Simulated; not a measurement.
# SiH4+ (doublet): one geometry, many settings at a displaced geometry (v1)

What do other methods and options give for SiH4+ (doublet) at this geometry, and how long do they take?

Method: the settings change from run to run; program: unnamed code, Gaussian basis.

11 further runs of the same task are left out: 3 that didn't finish, 8 set aside as unsound or not needed.

### 1 The system

The geometry is a PBE0/def2-TZVP stationary point (not a proven minimum) with its atoms shifted at random (size 0.040 Å).

5 atoms, charge 1, spin multiplicity 2.

Atoms are counted from 1 here; the program's logs count them from 0.

Bond lengths: Si1–H2 1.518 Å, Si1–H3 1.469 Å, Si1–H4 1.542 Å, Si1–H5 1.597 Å. Angles: H2–Si1–H3 90.2°, H2–Si1–H4 91.3°, H2–Si1–H5 176.0°, H3–Si1–H4 178.5°, H3–Si1–H5 91.6°, H4–Si1–H5 86.9°.

### 2 CCSDT(Q) on UHF/6-31G

File in.yaml:

```yaml
crystal:
  periodic: [false, false, false]
  atoms:
    - {symbol: Si, position_ang: [0.003370, -0.000123, 0.005157]}
    - {symbol: H, position_ang: [-0.008629, 1.074594, 1.077783]}
    - {symbol: H, position_ang: [0.033658, -1.040785, 1.042127]}
    - {symbol: H, position_ang: [-0.035433, 1.064060, -1.109542]}
    - {symbol: H, position_ang: [-0.083495, -1.094449, -1.154075]}
basis:
  gaussian: {orbitals: 6-31G}
total_charge: 1
magnetization: {spin_polarized: true, initial_magnetization: 1}
correlation: {method: ccsdt_q, electrons: valence}
```

The run is started by

```console
$ dft run in.yaml --threads 1 --pin off --events-out ev --progress --plain --max-ram 2393MiB
```

The program printed (excerpt; [...] marks lines left out):

```text
Functional definition: HF
  name "HF"
  cite "Fock, Z. Phys. 61, 126 (1930) doi:10.1007/BF01340294"
  parent pbe
[...]
455 factors; integrals over basis functions are off by at most 3.8e-8 eV
[...]
mean field -7911.07558939 eV, -290.7266655906 hartree, gradient 3.5e-6 eV, S^2 0.813513; 1 other end points of the search recorded, 0 dependent functions left out
determinant -7911.07558939 eV, -290.7266655906 hartree, with singles and doubles -7913.11766759 eV, -290.8017105801 hartree
determinant -7908.46934726 eV, -290.6308879586 hartree, with singles and doubles -7911.44532738 eV, -290.7402532111 hartree
5 core orbitals not correlated: weight in the atoms' cores, before any rotation towards them, 1.000 or more for the frozen orbitals, at most 0.000 for the correlated occupied ones
reference -7911.07558939 eV, -290.7266655906 hartree; 4, 3 occupied and 12, 13 virtual orbitals, 455 factors
second order -1.35135916 eV of doubles, -0.00000000 eV of singles
cycle   1  -1.75150278 eV  change   -4.0e-1 eV  update   6.1e-2
[...]
cycle  15  -2.08782845 eV  change    4.3e-7 eV  update   7.6e-7
perturbative correction -0.00044455 eV, -0.0000163370 hartree
Total energy: -7913.16386240 eV, -290.8034082080 hartree
```

It took 1.2 s on 1 thread of Intel Xeon Platinum 8259CL at 2.50GHz, shared host.

From the report: ⟨S²⟩ of the determinant 0.814 (pure doublet: 0.75); correlation -2.0883 eV; T1 0.020; largest double amplitude 0.07.

### 3 CCSDT on ROHF/6-31G

in.yaml: that of step 2 with these lines changed.

```diff
@@ -11,3 +11,3 @@
 total_charge: 1
-magnetization: {spin_polarized: true, initial_magnetization: 1}
-correlation: {method: ccsdt_q, electrons: valence}
+magnetization: {spin_polarized: false, initial_magnetization: 1}
+correlation: {method: ccsdt, electrons: outside_noble_gas}
```

Launched as before.

The program printed (excerpt; [...] marks lines left out):

```text
Functional definition: HF
  name "HF"
  cite "Fock, Z. Phys. 61, 126 (1930) doi:10.1007/BF01340294"
  parent pbe
[...]
455 factors; integrals over basis functions are off by at most 3.8e-8 eV
[...]
mean field -7910.68730745 eV, -290.7123964924 hartree, gradient 5.3e-6 eV, S^2 0.750000; 1 other end points of the search recorded, 0 dependent functions left out
determinant -7910.68730745 eV, -290.7123964924 hartree, with singles and doubles -7913.11938927 eV, -290.8017738507 hartree
determinant -7908.38985498 eV, -290.6279666713 hartree, with singles and doubles -7911.44741319 eV, -290.7403298632 hartree
5 core orbitals not correlated: weight in the atoms' cores, before any rotation towards them, 1.000 or more for the frozen orbitals, at most 0.000 for the correlated occupied ones
reference -7910.68730745 eV, -290.7123964924 hartree; 4, 3 occupied and 12, 13 virtual orbitals, 455 factors
second order -1.54302858 eV of doubles, -0.16862667 eV of singles
cycle   1  -2.18870014 eV  change   -4.7e-1 eV  update   6.3e-2
[...]
cycle  15  -2.47621058 eV  change   -8.4e-8 eV  update   4.0e-7
Total energy: -7913.16351803 eV, -290.8033955528 hartree
```

Run time: 0.96 s. Hardware: 1 thread of Intel Xeon Platinum 8259CL at 2.50GHz, shared host.

From the report: correlation -2.4762 eV; T1 0.030; largest double amplitude 0.08.

### 4 CCSDT(Q) on UHF/6-31G

in.yaml: that of step 3 with these lines changed.

```diff
@@ -11,3 +11,5 @@
 total_charge: 1
-magnetization: {spin_polarized: false, initial_magnetization: 1}
-correlation: {method: ccsdt, electrons: outside_noble_gas}
+magnetization: {spin_polarized: true, initial_magnetization: 1}
+correlation: {method: ccsdt_q, electrons: outside_noble_gas, diis_vectors: 2}
+scf: {lower_state_search: light}
+output: {forces: true}
```

Launched as before.

The program printed (excerpt; [...] marks lines left out):

```text
Functional definition: HF
  name "HF"
  cite "Fock, Z. Phys. 61, 126 (1930) doi:10.1007/BF01340294"
  parent pbe
[...]
455 factors; integrals over basis functions are off by at most 3.8e-8 eV
[...]
mean field -7911.07558939 eV, -290.7266655906 hartree, gradient 3.5e-6 eV, S^2 0.813513; 1 other end points of the search recorded, 0 dependent functions left out
determinant -7911.07558939 eV, -290.7266655906 hartree, with singles and doubles -7913.11766759 eV, -290.8017105801 hartree
determinant -7908.46934726 eV, -290.6308879586 hartree, with singles and doubles -7911.44532738 eV, -290.7402532111 hartree
5 core orbitals not correlated: weight in the atoms' cores, before any rotation towards them, 1.000 or more for the frozen orbitals, at most 0.000 for the correlated occupied ones
reference -7911.07558939 eV, -290.7266655906 hartree; 4, 3 occupied and 12, 13 virtual orbitals, 455 factors
second order -1.35135916 eV of doubles, -0.00000000 eV of singles
cycle   1  -1.75150278 eV  change   -4.0e-1 eV  update   6.1e-2
[...]
cycle  19  -2.08782767 eV  change    7.0e-8 eV  update   5.6e-7
perturbative correction -0.00044455 eV, -0.0000163369 hartree
[...]
Total energy: -7913.16386161 eV, -290.8034081792 hartree
Atom 0 at     0.003370    -0.000123     0.005157 Å, force    -0.193297     0.244514    -0.842372 eV/Å
Atom 1 at    -0.008629     1.074594     1.077783 Å, force    -0.113644     0.718729     0.482862 eV/Å
Atom 2 at     0.033658    -1.040785     1.042127 Å, force     0.235145    -1.211860     0.893179 eV/Å
Atom 3 at    -0.035433     1.064060    -1.109542 Å, force     0.183919     0.385051    -0.430965 eV/Å
Atom 4 at    -0.083495    -1.094449    -1.154075 Å, force    -0.112123    -0.136433    -0.102703 eV/Å
Dipole moment:     0.010040    -0.002790    -0.021331 e Å
```

It took 9 s on 1 thread of Intel Xeon Platinum 8259CL at 2.50GHz, shared host.

From the report: ⟨S²⟩ of the determinant 0.814 (pure doublet: 0.75); correlation -2.0883 eV; T1 0.020; largest double amplitude 0.07.

### 5 MRCISD+Q(relaxed)(5,8)/6-31G

in.yaml: that of step 4 with these lines changed.

```diff
@@ -11,5 +11,3 @@
 total_charge: 1
-magnetization: {spin_polarized: true, initial_magnetization: 1}
-correlation: {method: ccsdt_q, electrons: outside_noble_gas, diis_vectors: 2}
-scf: {lower_state_search: light}
-output: {forces: true}
+magnetization: {spin_polarized: false, initial_magnetization: 1}
+correlation: {method: fic_mrcisd_q_relaxed, electrons: outside_noble_gas, active_space: {window: {electrons: 5, orbitals: 8}}}
```

Launched as before.

The program printed (excerpt; [...] marks lines left out):

```text
Functional definition: HF
  name "HF"
  cite "Fock, Z. Phys. 61, 126 (1930) doi:10.1007/BF01340294"
  parent pbe
[...]
268 factors; integrals over basis functions are off by at most 2.0e-4 eV
[...]
mean field -7910.68721343 eV, -290.7123930370 hartree, gradient 4.8e-6 eV, S^2 0.750000; 0 other end points of the search recorded, 0 dependent functions left out
reference -7910.68721343 eV, -290.7123930370 hartree; 9, 8 occupied and 12, 13 virtual orbitals, 268 factors
state -7912.22104154 eV, -290.7687601806 hartree
contracted CI cycle   1: correlation 0.00000000 eV, 0.0000000000 hartree, residual 6.14e0 eV
contracted CI cycle   2: correlation -0.81766769 eV, -0.0300487335 hartree, residual 2.00e0 eV
contracted CI cycle   3: correlation -0.90352237 eV, -0.0332038346 hartree, residual 8.83e-1 eV
contracted CI cycle   4: correlation -0.92151992 eV, -0.0338652326 hartree, residual 3.96e-1 eV
[...]
contracted CI cycle   7: correlation -0.92588652 eV, -0.0340257021 hartree, residual 5.76e-2 eV
contracted CI cycle   8: correlation -0.92597436 eV, -0.0340289301 hartree, residual 3.33e-2 eV
contracted CI cycle   9: correlation -0.92600476 eV, -0.0340300471 hartree, residual 2.00e-2 eV
contracted CI cycle  10: correlation -0.92601696 eV, -0.0340304955 hartree, residual 1.33e-2 eV
contracted CI cycle  11: correlation -0.92602187 eV, -0.0340306759 hartree, residual 8.72e-3 eV
contracted CI cycle  12: correlation -0.92602373 eV, -0.0340307444 hartree, residual 4.77e-3 eV
contracted CI cycle  13: correlation -0.92602430 eV, -0.0340307655 hartree, residual 2.76e-3 eV
contracted CI cycle  14: correlation -0.92602447 eV, -0.0340307718 hartree, residual 1.47e-3 eV
contracted CI cycle  15: correlation -0.92602452 eV, -0.0340307736 hartree, residual 7.79e-4 eV
state -7912.22104154 eV, -290.7687601806 hartree; corrected -7913.17660012 eV, -290.8038763107 hartree
Total energy: -7913.17660012 eV, -290.8038763107 hartree
```

Run time: 9.5 s. Hardware: 1 thread of Intel Xeon Platinum 8259CL at 2.50GHz, shared host; peak memory 0.28 GiB.

From the report: 1,568 determinants; active occupations 1.97, 1.96, 1.00, 0.04, 0.03, 0.01, 0.00, 0.00.

### 6 CCSD(T) on ROHF/def2-TZVP

in.yaml: that of step 5 with these lines changed.

```diff
@@ -9,5 +9,7 @@
 basis:
-  gaussian: {orbitals: 6-31G}
+  gaussian: {orbitals: def2-TZVP}
 total_charge: 1
 magnetization: {spin_polarized: false, initial_magnetization: 1}
-correlation: {method: fic_mrcisd_q_relaxed, electrons: outside_noble_gas, active_space: {window: {electrons: 5, orbitals: 8}}}
+correlation: {method: ccsd_t, electrons: outside_noble_gas, diis_vectors: 1}
+scf: {omitted_lower_state_checks: [cluster_reference]}
+output: {forces: true}
```

Same command.

The program printed (excerpt; [...] marks lines left out):

```text
Functional definition: HF
  name "HF"
  cite "Fock, Z. Phys. 61, 126 (1930) doi:10.1007/BF01340294"
  parent pbe
[...]
417 factors; integrals over basis functions are off by at most 9.4e-4 eV
[...]
mean field -7912.88685998 eV, -290.7932285570 hartree, gradient 1.8e-6 eV, S^2 0.750000; 0 other end points of the search recorded, 0 dependent functions left out
5 core orbitals not correlated: weight in the atoms' cores, before any rotation towards them, 1.000 or more for the frozen orbitals, at most 0.000 for the correlated occupied ones
reference -7912.88685998 eV, -290.7932285570 hartree; 4, 3 occupied and 52, 53 virtual orbitals, 417 factors
second order -3.21279793 eV of doubles, -0.15072967 eV of singles
cycle   1  -3.96318924 eV  change   -5.9e-1 eV  update   6.0e-2
[...]
cycle  22  -4.20050313 eV  change   -1.9e-7 eV  update   8.9e-7
perturbative correction -0.10532299 eV, -0.0038705485 hartree
[...]
Total energy: -7917.19268610 eV, -290.9514647484 hartree
Atom 0 at     0.003370    -0.000123     0.005157 Å, force    -0.216594     0.233318    -0.734066 eV/Å
Atom 1 at    -0.008629     1.074594     1.077783 Å, force    -0.058266     0.252465    -0.007809 eV/Å
Atom 2 at     0.033658    -1.040785     1.042127 Å, force     0.164143    -0.771524     0.438723 eV/Å
Atom 3 at    -0.035433     1.064060    -1.109542 Å, force     0.139576    -0.043737    -0.030453 eV/Å
Atom 4 at    -0.083495    -1.094449    -1.154075 Å, force    -0.028860     0.329478     0.333605 eV/Å
Dipole moment:     0.009587    -0.005251    -0.049341 e Å
Checks for a lower state left out: cluster_reference
```

Run time: 6 s. Hardware: 1 thread of Intel Xeon Platinum 8259CL at 2.50GHz, shared host.

From the report: correlation -4.3058 eV; T1 0.028; largest double amplitude 0.06.

### 7 CCSDT(Q) on ROHF/cc-pVDZ

in.yaml: that of step 6 with these lines changed.

```diff
@@ -9,7 +9,7 @@
 basis:
-  gaussian: {orbitals: def2-TZVP}
+  gaussian: {orbitals: cc-pVDZ, fitting: {mean_field: def2-universal-jkfit}}
 total_charge: 1
 magnetization: {spin_polarized: false, initial_magnetization: 1}
-correlation: {method: ccsd_t, electrons: outside_noble_gas, diis_vectors: 1}
-scf: {omitted_lower_state_checks: [cluster_reference]}
+correlation: {method: ccsdt_q, electrons: valence, diis_vectors: 12}
+scf: {lower_state_search: light}
 output: {forces: true}
```

Same command.

The program printed (excerpt; [...] marks lines left out):

```text
Functional definition: HF
  name "HF"
  cite "Fock, Z. Phys. 61, 126 (1930) doi:10.1007/BF01340294"
  parent pbe
[...]
200 factors; integrals over basis functions are off by at most 3.8e-1 eV
[...]
mean field -7912.53984028 eV, -290.7804758181 hartree, gradient 5.6e-6 eV, S^2 0.750000; 1 other end points of the search recorded, 0 dependent functions left out
determinant -7912.53984028 eV, -290.7804758181 hartree, with singles and doubles -7916.35622836 eV, -290.9207254933 hartree
determinant -7909.41781531 eV, -290.6657435167 hartree, with singles and doubles -7914.23282038 eV, -290.8426916892 hartree
5 core orbitals not correlated: weight in the atoms' cores, before any rotation towards them, 1.000 or more for the frozen orbitals, at most 0.000 for the correlated occupied ones
reference -7912.53984028 eV, -290.7804758181 hartree; 4, 3 occupied and 29, 30 virtual orbitals, 200 factors
second order -2.83266941 eV of doubles, -0.15205639 eV of singles
cycle   1  -3.58333088 eV  change   -5.9e-1 eV  update   6.3e-2
[...]
cycle  15  -3.91671289 eV  change    2.4e-7 eV  update   7.3e-7
perturbative correction -0.00176751 eV, -0.0000649546 hartree
[...]
Total energy: -7916.45832068 eV, -290.9244773168 hartree
Atom 0 at     0.003370    -0.000123     0.005157 Å, force    -0.221114     0.233197    -0.836303 eV/Å
Atom 1 at    -0.008629     1.074594     1.077783 Å, force    -0.067333     0.431684     0.178512 eV/Å
Atom 2 at     0.033658    -1.040785     1.042127 Å, force     0.185098    -0.966004     0.636050 eV/Å
Atom 3 at    -0.035433     1.064060    -1.109542 Å, force     0.149566     0.111328    -0.180190 eV/Å
Atom 4 at    -0.083495    -1.094449    -1.154075 Å, force    -0.046218     0.189795     0.201930 eV/Å
Dipole moment:     0.008633    -0.004663    -0.046234 e Å
```

Run time: 52 s. Hardware: 1 thread of Intel Xeon Platinum 8259CL at 2.50GHz, shared host; peak memory 0.65 GiB.

From the report: correlation -3.9185 eV; T1 0.027; largest double amplitude 0.06.

### 8 The runs in one table

Where basis and cores are those of an earlier FCI/6-31G run (-7913.1640 eV), and the state is the same kind, the miss against it is given.

```tsv
level	correlated	functions	energy (eV)	from FCI (meV)	time
CCSDT(Q) on UHF/6-31G	valence	21	-7913.1639	0.1	1.2 s
CCSDT on ROHF/6-31G	outside noble gas	21	-7913.1635	0.4	0.96 s
CCSDT(Q) on UHF/6-31G	outside noble gas	21	-7913.1639	0.1	9 s
MRCISD+Q(relaxed)(5,8)/6-31G	outside noble gas	21	-7913.1766	-12.6	9.5 s
CCSD(T) on ROHF/def2-TZVP	outside noble gas	61	-7917.1927		6 s
CCSDT(Q) on ROHF/cc-pVDZ	valence	38	-7916.4583		52 s
```

### 9 What came out

```
quantity                           value
    runs                               6
quickest     CCSDT on ROHF/6-31G, 0.96 s
 slowest  CCSDT(Q) on ROHF/cc-pVDZ, 52 s
```

Total energies in different bases, with other cores or another treatment of relativity can't be set against each other. CCSDT(Q) on ROHF/cc-pVDZ took 54 times as long as CCSDT on ROHF/6-31G; the jobs differ in more than the method. Among the correlated runs with a miss given, it spans -13 to +0 meV.
